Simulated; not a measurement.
# Structure relaxation of In3Cu

All numbers below come from DFT r2SCAN, scalar-relativistic, plane waves, PAW. Cutoff 500 eV, Γ-centred k mesh, Gaussian smearing, no spin polarisation in the final step.

The start is a database structure of In3Cu, space group P6_3/mmc (No. 194).

```
In Cu
1.0
     7.04762    0.00000    0.00000
    -3.52381    6.10342    0.00000
     0.00000    0.00000    4.42876
In Cu
6 2
Cartesian
  1.9081 1.1016 3.3216
  5.1395 1.1016 3.3216
  3.5238 3.9001 3.3216
  1.6157 5.0018 1.1072
  -1.6157 5.0018 1.1072
  0.0000 2.2033 1.1072
  3.5238 2.0345 1.1072
  0.0000 4.0689 3.3216
```

Steps on the 6×6×8 mesh (8 atoms). 5 of 8 steps are shown, and the free energy counts from the last. Trial steps that were taken back and renewals of the plane-wave basis can be among the rows.

| step | ΔF (meV/atom) | V (Å³/atom) | P (GPa) | largest force component (eV/Å) |
| --- | --- | --- | --- | --- |
| 1 | 11.7 | 23.81 | -2.54 | 0.172 |
| 2 | 0.9 | 22.31 | 0.74 | 0.015 |
| 3 | 0.2 | 22.68 | -0.07 | 0.005 |
| 6 | -0.2 | 22.77 | 0.00 | 0.001 |
| 8 | 0.0 | 22.80 | -0.01 | 0.003 |

A final relaxation ran on a 6×6×10 mesh. The relaxed crystal, P6_3/mmc (No. 194):

Space group P6_3/mmc (No. 194). a = 6.973 Å, b = 6.973 Å, c = 4.313 Å, α = 90.00°, β = 90.00°, γ = 120.00°
```json
{"atom": "In", "site": "6h", "symmetry": "mm2", "x": "0.3642", "y": "0.1821", "z": "0.7500"}
{"atom": "Cu", "site": "2d", "symmetry": "-6m2", "x": "0.6667", "y": "0.3333", "z": "0.2500"}
```

```
Volume per atom          : 22.70 Å³
Density                  : 7.46 g/cm³
Energy over the elements : 0.16 eV/atom
Gap on the 6×6×10 mesh   : 0 eV (a metal)
```

The zero of energy is the elements' standard structures at the same level; no fitted shifts are applied.

The final run used a 6×6×10 mesh on its 8-atom cell and 0.10 eV smearing. The k mesh leaves about 4 meV/atom of noise in metals.

Symmetry constrained the relaxation, so the result can be a saddle point.

Cost: 3 runs of about 17 core-minutes in all, on Arm Neoverse V2 (shared hosts).